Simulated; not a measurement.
LaAlO3 (R-3c): measured values beside static-lattice DFT from the program (plane waves, PAW), each functional on its own relaxed cell.

Basis and source of the measured values:
- a, c: 0 K or low temperature; 4 K; as given in arXiv:2109.13345
- ε∞: temperature not stated; as given in Jiangang He, Cesare Franchini, Journal of Physics Condensed Matter (2017), arXiv:1706.08159
- ΔH_f: room temperature; 298 K; phase assumed; as given in Amanda Wang, Ryan Kingsbury, Matthew McDermott et al., Scientific Reports (2021), doi:10.1038/s41598-021-94550-5

```csv
quantity,measured,HSE06,LDA
a (Å),5.360,5.358,5.302
c (Å),13.086,13.068,12.934
ε∞,4.00,–,4.76
ΔH_f (eV/atom),-3.72,–,-3.54
```

Where the basis is not the static lattice, differences also hold thermal and zero-point effects, which the calculations leave out.

All cells were relaxed under the symmetry of their starts (and spin orders); stability against distortions was not tested throughout. Scalar-relativistic: spin–orbit coupling is off unless named, which matters more the heavier the elements.

Potentials: the later of the program's two PAW sets.

The program is a plane-wave DFT code.

Formation energies count from the lowest solids of the elements computed at the same level, not from gases.
